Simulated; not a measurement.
# LiPH₂ (triplet): correlated methods under varied settings at distance P1–H4 = 3.798 Å

What do other methods and options give for LiPH₂ (triplet) at this geometry, and how long do they take?

Computed with an electronic-structure code, Gaussian basis. Level: the settings change from run to run.

44 further runs of the same task are left out: 23 for a known fault of the program, 18 that didn't finish, 3 set aside as unsound or not needed.

**1. What is computed**

The geometry derives from a PBE0/def2-TZVP stationary point (not a proven minimum). One bond is set to the value named and the two fragments are kept rigid.

4 atoms, charge 0, spin multiplicity 3.

Atoms are counted from 1 here; the program's logs count them from 0.

Bond lengths: P1–H3 1.430 Å.

**2. CASSCF(4,3)/6-31G**

The input, in.yaml:

```yaml
crystal:
  periodic: [false, false, false]
  atoms:
    - {symbol: P, position_ang: [0.000000, 0.084934, 0.472145]}
    - {symbol: Li, position_ang: [0.000000, 0.056505, -2.594259]}
    - {symbol: H, position_ang: [0.000000, 0.561915, 1.820071]}
    - {symbol: H, position_ang: [0.000000, -3.561040, 1.535946]}
basis:
  gaussian: {orbitals: 6-31G}
magnetization: {spin_polarized: false, initial_magnetization: 2}
correlation: {active_space: {window: {electrons: 4, orbitals: 3}}}
scf: {lower_state_search: off}
```

Launch:

```sh
> dft run in.yaml --threads 1 --pin off --events-out ev --progress --plain --max-ram 2393MiB
```

What it wrote:

```text
Functional definition: HF
  name "HF"
  cite "Fock, Z. Phys. 61, 126 (1930) doi:10.1007/BF01340294"
  parent pbe
  exchange = exact_x
  correlation = 0
these checks for a lower state are left out or cut short: stability, starts, cluster_reference, orbital_swaps, neighbouring_geometries, increment
331 factors; integrals over basis functions are off by at most 2.5e-4 eV
mean field evaluation 1: about -9498.8891 eV, gradient 7.3e0 eV
mean field evaluation 2: about -9498.9117 eV, gradient 7.4e0 eV
mean field evaluation 4: about -9500.2842 eV, gradient 3.9e0 eV
mean field evaluation 8: about -9500.8129 eV, gradient 1.9e0 eV
mean field evaluation 16: about -9500.9083 eV, gradient 1.2e-1 eV
mean field -9500.90876380 eV, -349.1519571223 hartree, gradient 1.1e-6 eV, S^2 2.000000; 0 other end points of the search recorded, 0 dependent functions left out
reference -9500.90876380 eV, -349.1519571223 hartree; 11, 9 occupied and 15, 17 virtual orbitals, 331 factors
state -9500.90876380 eV, -349.1519571223 hartree
Total energy: -9500.90876380 eV, -349.1519571223 hartree
Checks for a lower state left out: stability, starts, cluster_reference, orbital_swaps, neighbouring_geometries, increment
```

It took 0.15 s on 1 thread of Intel Xeon at 2.60GHz, shared host.

From the report: 9 determinants; active occupations 2.00, 1.00, 1.00. With so small a space the active step adds no correlation: the energy is the mean field's.

**3. MP2 on UHF/6-31G**

Changes to in.yaml since step 2:

```diff
@@ -9,4 +9,3 @@
   gaussian: {orbitals: 6-31G}
-magnetization: {spin_polarized: false, initial_magnetization: 2}
-correlation: {active_space: {window: {electrons: 4, orbitals: 3}}}
-scf: {lower_state_search: off}
+magnetization: {spin_polarized: true, initial_magnetization: 2}
+correlation: {method: mp2, electrons: valence}
```

Launched as before.

What it wrote (excerpt; [...] marks lines left out):

```text
Functional definition: HF
  name "HF"
  cite "Fock, Z. Phys. 61, 126 (1930) doi:10.1007/BF01340294"
  parent pbe
[...]
331 factors; integrals over basis functions are off by at most 2.5e-4 eV
[...]
mean field -9501.38710789 eV, -349.1695359433 hartree, gradient 3.4e-6 eV, S^2 3.005812; 12 other end points of the search recorded, 0 dependent functions left out
5 core orbitals not correlated: weight in the atoms' cores, before any rotation towards them, 1.000 or more for the frozen orbitals, at most 0.000 for the correlated occupied ones
reference -9501.38710789 eV, -349.1695359433 hartree; 6, 4 occupied and 15, 17 virtual orbitals, 331 factors
second order -0.85183873 eV of doubles, -0.00000000 eV of singles
Total energy: -9502.23894662 eV, -349.2008404393 hartree
```

Wall time 1.2 s (1 thread of Intel Xeon at 2.60GHz, shared host).

From the report: ⟨S²⟩ of the determinant 3.006 (pure triplet: 2.00). The determinant is far from a pure spin state, so its energy mixes those of several spin states (harmless only where they are near-degenerate, as at dissociation).

**4. CCSDT/6-31G**

Changes to in.yaml since step 3:

```diff
@@ -9,3 +9,7 @@
   gaussian: {orbitals: 6-31G}
-magnetization: {spin_polarized: true, initial_magnetization: 2}
-correlation: {method: mp2, electrons: valence}
+magnetization: {spin_polarized: false, initial_magnetization: 2}
+hamiltonian: {xc: {name: B3LYP}}
+correlation: {method: ccsdt, electrons: outside_noble_gas}
+accuracy: high
+scf: {lower_state_search: off}
+output: {forces: true}
```

Launched as before.

What it wrote (excerpt; [...] marks lines left out):

```text
Functional definition: B3LYP
  name "B3LYP"
  cite "Stephens, Devlin, Chabalowski & Frisch, J. Phys. Chem. 98, 11623 (1994) doi:10.1021/j100096a001"
  cite "Becke, Phys. Rev. A 38, 3098 (1988) doi:10.1103/PhysRevA.38.3098"
  cite "Lee, Yang & Parr, Phys. Rev. B 37, 785 (1988) doi:10.1103/PhysRevB.37.785"
  cite "Vosko, Wilk & Nusair, Can. J. Phys. 58, 1200 (1980) doi:10.1139/p80-159"
[...]
552 factors; integrals over basis functions are off by at most 3.3e-9 eV
[...]
mean field -9520.56947362 eV, -349.8744748819 hartree, gradient 2.5e-8 eV, S^2 2.000000; 0 other end points of the search recorded, 0 dependent functions left out
6 core orbitals not correlated: weight in the atoms' cores, before any rotation towards them, 1.000 or more for the frozen orbitals, at most 0.000 for the correlated occupied ones
reference -9500.55784129 eV, -349.1390609580 hartree; 5, 3 occupied and 15, 17 virtual orbitals, 552 factors
second order -1.48151241 eV of doubles, -0.19872515 eV of singles
cycle   1  -1.82295692 eV  change   -1.5e-1 eV  update   1.1e-1
[...]
cycle 106  -2.15933996 eV  change  -2.4e-10 eV  update  5.6e-10
[...]
Total energy: -9502.71718125 eV, -349.2184152380 hartree
Atom 0 at     0.000000     0.084934     0.472145 Å, force    -0.000000    -1.134319    -1.258309 eV/Å
Atom 1 at     0.000000     0.056505    -2.594259 Å, force     0.000000     0.300109     0.792568 eV/Å
Atom 2 at     0.000000     0.561915     1.820071 Å, force    -0.000000     0.835749     0.466958 eV/Å
Atom 3 at     0.000000    -3.561040     1.535946 Å, force     0.000000    -0.001539    -0.001217 eV/Å
Dipole moment:     0.000000    -0.291533    -0.843135 e Å
Checks for a lower state left out: starts, cluster_reference, orbital_swaps, neighbouring_geometries, increment
```

Wall time 22 s (1 thread of Intel Xeon at 2.60GHz, shared host).

From the report: correlation -2.1593 eV; T1 0.068; largest double amplitude 0.22. The orbitals are Kohn-Sham ones, so correlation energy and T1 don't compare with those on Hartree-Fock orbitals.

**5. CCSDT(Q)/B on UHF/6-31G**

The input, in.yaml:

```yaml
crystal:
  periodic: [false, false, false]
  atoms:
    - {symbol: P, position_ang: [0.000000, 0.084934, 0.472145]}
    - {symbol: Li, position_ang: [0.000000, 0.056505, -2.594259]}
    - {symbol: H, position_ang: [0.000000, 0.561915, 1.820071]}
    - {symbol: H, position_ang: [0.000000, -3.561040, 1.535946]}
basis:
  gaussian: {orbitals: 6-31G, fitting: {mean_field: def2-universal-jkfit}}
magnetization: {spin_polarized: true, initial_magnetization: 2}
correlation: {method: ccsdt_q_b, electrons: outside_noble_gas}
accuracy: high
scf: {lower_state_search: light}
```

Launched as before.

What it wrote (excerpt; [...] marks lines left out):

```text
Functional definition: HF
  name "HF"
  cite "Fock, Z. Phys. 61, 126 (1930) doi:10.1007/BF01340294"
  parent pbe
[...]
215 factors; integrals over basis functions are off by at most 2.0e-1 eV
[...]
mean field -9501.38699229 eV, -349.1695316954 hartree, gradient 5.9e-8 eV, S^2 3.005816; 18 other end points of the search recorded, 0 dependent functions left out
determinant -9501.38699229 eV, -349.1695316954 hartree, with singles and doubles -9502.56437707 eV, -349.2127997878 hartree
determinant -9501.37845692 eV, -349.1692180263 hartree, with singles and doubles -9502.65674325 eV, -349.2161941824 hartree
determinant -9500.83083092 eV, -349.1490931417 hartree, with singles and doubles -9502.45152474 eV, -349.2086525411 hartree
determinant -9500.62331791 eV, -349.1414671794 hartree, with singles and doubles -9502.29791360 eV, -349.2030074361 hartree
[...]
determinant -9501.37845692 eV, -349.1692180263 hartree, with singles and doubles -9502.71213363 eV, -349.2182297411 hartree
determinant -9500.83083092 eV, -349.1490931417 hartree, with singles and doubles -9502.45515883 eV, -349.2087860917 hartree
determinant -9500.62331791 eV, -349.1414671794 hartree, with singles and doubles -9502.40420514 eV, -349.2069135779 hartree
6 core orbitals not correlated: weight in the atoms' cores, before any rotation towards them, 1.000 or more for the frozen orbitals, at most 0.000 for the correlated occupied ones
reference -9501.37845692 eV, -349.1692180263 hartree; 5, 3 occupied and 15, 17 virtual orbitals, 215 factors
second order -0.85951508 eV of doubles, -0.00000000 eV of singles
cycle   1  -1.07786328 eV  change   -2.2e-1 eV  update   4.9e-2
[...]
cycle 143  -1.38934781 eV  change   1.4e-10 eV  update  1.4e-10
perturbative correction -0.00744411 eV, -0.0002735661 hartree
Total energy: -9502.77524885 eV, -349.2205491828 hartree
```

It took 9 s on 1 thread of Intel Xeon at 2.60GHz, shared host.

From the report: ⟨S²⟩ of the determinant 2.963 (pure triplet: 2.00); correlation -1.3968 eV; T1 0.219; largest double amplitude 0.28. The determinant is far from a pure spin state, so its energy mixes those of several spin states (harmless only where they are near-degenerate, as at dissociation).

**6. CCSDT(Q)/B on ROHF/6-31G**

The input, in.yaml:

```yaml
crystal:
  periodic: [false, false, false]
  atoms:
    - {symbol: P, position_ang: [0.000000, 0.084934, 0.472145]}
    - {symbol: Li, position_ang: [0.000000, 0.056505, -2.594259]}
    - {symbol: H, position_ang: [0.000000, 0.561915, 1.820071]}
    - {symbol: H, position_ang: [0.000000, -3.561040, 1.535946]}
basis:
  gaussian: {orbitals: 6-31G}
magnetization: {spin_polarized: false, initial_magnetization: 2}
correlation: {method: ccsdt_q_b, electrons: valence}
output: {forces: true}
```

Same command.

What it wrote (excerpt; [...] marks lines left out):

```text
Functional definition: HF
  name "HF"
  cite "Fock, Z. Phys. 61, 126 (1930) doi:10.1007/BF01340294"
  parent pbe
[...]
526 factors; integrals over basis functions are off by at most 1.4e-7 eV
[...]
mean field -9500.90881753 eV, -349.1519590968 hartree, gradient 1.1e-6 eV, S^2 2.000000; 14 other end points of the search recorded, 0 dependent functions left out
[...]
determinant -9500.90881753 eV, -349.1519590968 hartree, with singles and doubles -9502.65129171 eV, -349.2159938421 hartree
determinant -9500.79649838 eV, -349.1478314443 hartree, with singles and doubles -9502.45423685 eV, -349.2087522096 hartree
determinant -9499.40342471 eV, -349.0966369312 hartree, with singles and doubles -9500.99779610 eV, -349.1552289990 hartree
determinant -9499.27402143 eV, -349.0918814483 hartree, with singles and doubles -9500.86057027 eV, -349.1501860429 hartree
[...]
5 core orbitals not correlated: weight in the atoms' cores, before any rotation towards them, 1.000 or more for the frozen orbitals, at most 0.000 for the correlated occupied ones
reference -9500.90881753 eV, -349.1519590968 hartree; 6, 4 occupied and 15, 17 virtual orbitals, 526 factors
second order -1.26833984 eV of doubles, -0.01783556 eV of singles
cycle   1  -1.54008433 eV  change   -2.5e-1 eV  update   8.2e-2
[...]
cycle  15  -1.87103552 eV  change    8.7e-9 eV  update   5.3e-8
perturbative correction -0.00244336 eV, -0.0000897917 hartree
[...]
Total energy: -9502.78229640 eV, -349.2208081757 hartree
Atom 0 at     0.000000     0.084934     0.472145 Å, force     0.000000    -1.121426    -1.262645 eV/Å
Atom 1 at     0.000000     0.056505    -2.594259 Å, force     0.000000     0.295664     0.791979 eV/Å
Atom 2 at     0.000000     0.561915     1.820071 Å, force    -0.000000     0.827409     0.471861 eV/Å
Atom 3 at     0.000000    -3.561040     1.535946 Å, force     0.000000    -0.001647    -0.001194 eV/Å
Dipole moment:    -0.000000    -0.285192    -0.832216 e Å
```

It took 48 s on 1 thread of Intel Xeon at 2.60GHz, shared host; peak memory 0.3 GiB.

From the report: correlation -1.8735 eV; T1 0.109; largest double amplitude 0.23.

**7. The runs in one table**

Where basis and cores are those of an earlier FCI/6-31G run (-9502.7722 eV), and the state is the same kind, the miss against it is given.

```csv
level,correlated,functions,energy (eV),from FCI (meV),time
"CASSCF(4,3)/6-31G",,26,-9500.9088,1863.4,0.15 s
MP2 on UHF/6-31G,valence,26,-9502.2389,,1.2 s
CCSDT/6-31G (on B3LYP orbitals),outside noble gas,26,-9502.7172,55.0,22 s
CCSDT(Q)/B on UHF/6-31G,outside noble gas,26,-9502.7752,-3.1,9 s
CCSDT(Q)/B on ROHF/6-31G,valence,26,-9502.7823,,48 s
```

**8. What came out**

```
quantity                           value
    runs                               5
quickest       CASSCF(4,3)/6-31G, 0.15 s
 slowest  CCSDT(Q)/B on ROHF/6-31G, 48 s
```

Total energies in different bases, with other cores or another treatment of relativity can't be set against each other. CCSDT(Q)/B on ROHF/6-31G took 320 times as long as CASSCF(4,3)/6-31G; the jobs differ in more than the method. Among the correlated runs with a miss given, it spans -3 to +55 meV. Hartree-Fock, CASSCF and CASCI lack dynamic correlation by design. Cores frozen from Kohn-Sham orbitals shift the total energy.
